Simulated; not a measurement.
System: black phosphorus. Method: rVV10 (PAW).

Run with plane-wave cutoff 520 eV, 10×10×8 k mesh (along the axes of the cell as run), Fermi–Dirac smearing 0.01 eV, scalar-relativistic PAW data made under PBE.

Cell (relaxed at this level):

```
P
1.0
    1.67273    -5.38858     0.00000
    1.67273     5.38858     0.00000
    0.00000     0.00000     4.53230
P
4
Direct
  0.09995   0.90005   0.91551
  0.40005   0.59995   0.41551
  0.59995   0.40005   0.58449
  0.90005   0.09995   0.08449
```

Give the computed bulk modulus B0, band gap and Γ–Γ gap.


* **bulk modulus B0**: 26.2 GPa
* **band gap**: 0.03 eV (direct)
* **Γ–Γ gap**: 1.95 eV

Measured, for comparison: band gap 0.35 eV (temperature not stated, not corrected to a static lattice; as tabulated in Das et al. (2018), arXiv:1807.05623); bulk modulus 29.8 ± 0.7 GPa (room temperature, not corrected to a static lattice, our sources range from 29.8 to 33.3; as tabulated in Muhammad et al. (2024), arXiv:2307.07533). Computed (rounded) less measured: band gap -0.32 eV, bulk modulus -12 % (against room or unstated temperature, where such soft solids are markedly softer).

Note: the bulk modulus comes from volumes at which shape and atoms were relaxed.
